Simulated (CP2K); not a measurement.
**C2H8Si (dimethylsilane): PM3**

Aim: the vertical ionisation energy of C2H8Si (dimethylsilane) at PM3, from 2 runs. 

The calculation is run with CP2K 2026.2.

1 further run of the same task is left out (it didn't finish).

**The experiment to reproduce.**

From NIST CCCBDB, for the gas: dipole moment 0.75 D.

The results are compared with them further down.

## Step 1: The system as given

The species is C2H8Si (11 atoms), meant as a singlet with charge 0. SMILES: `C[SiH2]C`. The coordinates come from a PBE0-D4/def2-TZVP relaxation.

Bond lengths: C1–Si2 1.872 Å, Si2–C3 1.872 Å, C1–H4 1.092 Å, C1–H5 1.093 Å, C1–H6 1.093 Å, Si2–H7 1.491 Å, Si2–H8 1.491 Å, C3–H9 1.093 Å, C3–H10 1.092 Å, C3–H11 1.093 Å. Some angles: C1–Si2–C3 111.5°, C1–Si2–H7 109.5°, C1–Si2–H8 109.5°, C3–Si2–H7 109.5°, C3–Si2–H8 109.5°, Si2–C1–H4 111.0°, Si2–C1–H5 110.9°, Si2–C1–H6 110.9°, Si2–C3–H9 110.9°, Si2–C3–H10 111.0°.

## Step 2: The energy at PM3

File molecule.xyz:

```xyz
11

C     -1.050200     0.967200    -0.661200
Si    -0.309200    -0.653200    -0.087600
C      1.346600    -0.392300     0.745700
H     -2.015800     0.806900    -1.146100
H     -0.391700     1.464600    -1.377800
H     -1.204900     1.644900     0.182100
H     -0.139900    -1.564200    -1.256100
H     -1.245100    -1.319300     0.863300
H      2.058200     0.075200     0.060400
H      1.772600    -1.342000     1.077400
H      1.244800     0.255200     1.620300
```

File qs.inp:

```
&GLOBAL
  PROJECT_NAME qs
  RUN_TYPE ENERGY
  PRINT_LEVEL MEDIUM
&END GLOBAL

&FORCE_EVAL
  METHOD QS
  &DFT
    &QS
      METHOD PM3
      EPS_DEFAULT 1.0E-10
      &SE
        &COULOMB
          CUTOFF [angstrom] 50
          RC_RANGE [angstrom] 0
        &END COULOMB
        &EXCHANGE
          CUTOFF [angstrom] 50
          RC_RANGE [angstrom] 0
        &END EXCHANGE
      &END SE
    &END QS
    &POISSON
      PERIODIC NONE
      POISSON_SOLVER ANALYTIC
    &END POISSON
    &SCF
      SCF_GUESS ATOMIC
      EPS_SCF 1.0E-07
      MAX_SCF 80
      ADDED_MOS 4
      &DIAGONALIZATION
        ALGORITHM STANDARD
      &END DIAGONALIZATION
      &MIXING
        METHOD DIRECT_P_MIXING
        ALPHA 0.4
      &END MIXING
    &END SCF
    # extra output
    &PRINT
      &MOMENTS
        PERIODIC F
        REFERENCE COM
        MAX_MOMENT 1
      &END MOMENTS
      &MO ON
        ENERGIES T
        OCCUPATION_NUMBERS T
        NDIGITS 6
        &EACH
          QS_SCF 0
        &END EACH
        ADD_LAST NUMERIC
      &END MO
      &HIRSHFELD OFF
      &END HIRSHFELD
    &END PRINT
  &END DFT
  &SUBSYS
    # box in angstrom
    &CELL
      ABC 12.1 11.2 11
      PERIODIC NONE
    &END CELL
    &TOPOLOGY
      COORD_FILE_NAME molecule.xyz
      COORD_FILE_FORMAT XYZ
      &CENTER_COORDINATES
      &END CENTER_COORDINATES
    &END TOPOLOGY
  &END SUBSYS
&END FORCE_EVAL
```

Command:

```sh
$ OMP_NUM_THREADS=1 cp2k.psmp qs.inp > qs.out
```

What it wrote:

```text
CP2K| version string:                                       CP2K version 2026.2
[...]
 GLOBAL| Method name                                                        CP2K
[...]
 GLOBAL| Run type                                                         ENERGY
[...]
                             - Atoms:                                         11
[...]
                             - Spherical basis functions:                     20
[...]
 Number of electrons:                                                         20
[...]
     1 P_Mix/Diag. 0.40E+00    0.0     0.76100675       -10.5731574808 -1.06E+01
[...]
    17 DIIS/Diag.  0.37E-07    0.0     0.00000004       -15.9245674802 -1.53E-13
  *** SCF run converged in    17 steps ***
  Core-core repulsion energy [eV]:                            945.05789775638050
  Core Hamiltonian energy [eV]:                              -616.87370801283748
  Two-electron integral energy [eV]:                        -1523.02741639556734
  Electronic energy [eV]:                                   -1378.38741621062127
  Total energy [eV]:                                         -433.32951845424071
  Atomic reference energy [eV]:                               432.43068429936551
  Heat of formation [kcal/mol]:                               -20.72760966368821
[...]
 SE_DIPOLE| Moment [Debye]         -0.19865063      -0.40894925      -0.05629995
 SE_DIPOLE| Derivative [a.u.]       0.00000000       0.00000000       0.00000000
 ENERGY| Total FORCE_EVAL ( QS ) energy [hartree]            -15.924567480232525
[...]
```

Wall time 0.28 s (1 thread of Arm Neoverse V1, shared host).

## Step 3: The doublet cation

molecule.xyz is that of step 2.

File molecule.inp:

```
&GLOBAL
   PROJECT_NAME molecule
   RUN_TYPE ENERGY
   PRINT_LEVEL MEDIUM
&END GLOBAL
&FORCE_EVAL
   METHOD QS
   &DFT
      CHARGE 1
      MULTIPLICITY 2
      UKS T
      &QS
         METHOD PM3
         EPS_DEFAULT 1.0E-10
         &SE
            &COULOMB
               CUTOFF [angstrom] 50
               RC_RANGE [angstrom] 0
            &END COULOMB
            &EXCHANGE
               CUTOFF [angstrom] 50
               RC_RANGE [angstrom] 0
            &END EXCHANGE
         &END SE
      &END QS
      &POISSON
         PERIODIC NONE
         POISSON_SOLVER ANALYTIC
      &END POISSON
      &SCF
         SCF_GUESS ATOMIC
         EPS_SCF 1.0E-07
         MAX_SCF 80
         ADDED_MOS 4
         &DIAGONALIZATION
            ALGORITHM STANDARD
         &END DIAGONALIZATION
         &MIXING
            METHOD DIRECT_P_MIXING
            ALPHA 0.4
         &END MIXING
      &END SCF
      &PRINT
         &MOMENTS
            PERIODIC F
            REFERENCE COM
            MAX_MOMENT 1
         &END MOMENTS
         &MO ON
            ENERGIES T
            OCCUPATION_NUMBERS T
            NDIGITS 6
            &EACH
               QS_SCF 0
            &END EACH
            ADD_LAST NUMERIC
         &END MO
         &HIRSHFELD OFF
         &END HIRSHFELD
      &END PRINT
   &END DFT
   &SUBSYS
      &CELL
         ABC [angstrom] 12.1 11.2 11
         PERIODIC NONE
      &END CELL
      &TOPOLOGY
         COORD_FILE_NAME molecule.xyz
         COORD_FILE_FORMAT XYZ
         &CENTER_COORDINATES
         &END CENTER_COORDINATES
      &END TOPOLOGY
   &END SUBSYS
&END FORCE_EVAL
```

Command:

```sh
$ OMP_NUM_THREADS=1 cp2k.psmp molecule.inp > molecule.out
```

What it wrote:

```text
CP2K| version string:                                       CP2K version 2026.2
[...]
 GLOBAL| Method name                                                        CP2K
[...]
 GLOBAL| Run type                                                         ENERGY
[...]
                             - Atoms:                                         11
[...]
                             - Spherical basis functions:                     20
[...]
 Number of electrons:                                                         10
[...]
     1 P_Mix/Diag. 0.40E+00    0.0     0.38032864       -10.2241597364 -1.02E+01
[...]
    48 DIIS/Diag.  0.64E-07    0.0     0.00000010       -15.5455141881 -8.53E-14
  *** SCF run converged in    48 steps ***
  Core-core repulsion energy [eV]:                            945.05789775638050
  Core Hamiltonian energy [eV]:                              -599.63387989043201
  Two-electron integral energy [eV]:                        -1536.87794337367063
  Electronic energy [eV]:                                   -1368.07285157726733
  Total energy [eV]:                                         -423.01495382088694
  Atomic reference energy [eV]:                               432.43068429936551
  Heat of formation [kcal/mol]:                               217.13192027454690
[...]
 SE_DIPOLE| Moment [Debye]          0.81286826       1.67188759       0.23104187
 SE_DIPOLE| Derivative [a.u.]       0.00000000       0.00000000       0.00000000
 ENERGY| Total FORCE_EVAL ( QS ) energy [hartree]            -15.545514188135122
[...]
```

Wall time 0.38 s (1 thread of Arm Neoverse V1, shared host).

## Step 4: Summary of results

At PM3:

| quantity | value |
| --- | --- |
| singlet C2H8Si: total energy | -15.92457 Eh |
| singlet C2H8Si: dipole moment | 0.46 D |
| singlet C2H8Si: HOMO energy | -10.66 eV |
| singlet C2H8Si: LUMO energy | 0.82 eV |
| singlet C2H8Si: HOMO–LUMO gap | 11.48 eV |
| singlet C2H8Si: heat of formation | -20.7 kcal/mol |
| doublet cation: total energy | -15.54551 Eh |
| doublet cation: HOMO energy (highest over α and β) | -15.67 eV |
| doublet cation: LUMO energy (lowest over α and β) | -10.03 eV |
| doublet cation: heat of formation | 217.1 kcal/mol |
| vertical ionisation energy (to the doublet cation) | 10.315 eV |

What this shows: The vertical ionisation energy comes to 10.31 eV (238 kcal/mol). The measured dipole moment is 0.75 D (NIST CCCBDB); the computed value is 0.29 D (39 %) too low.
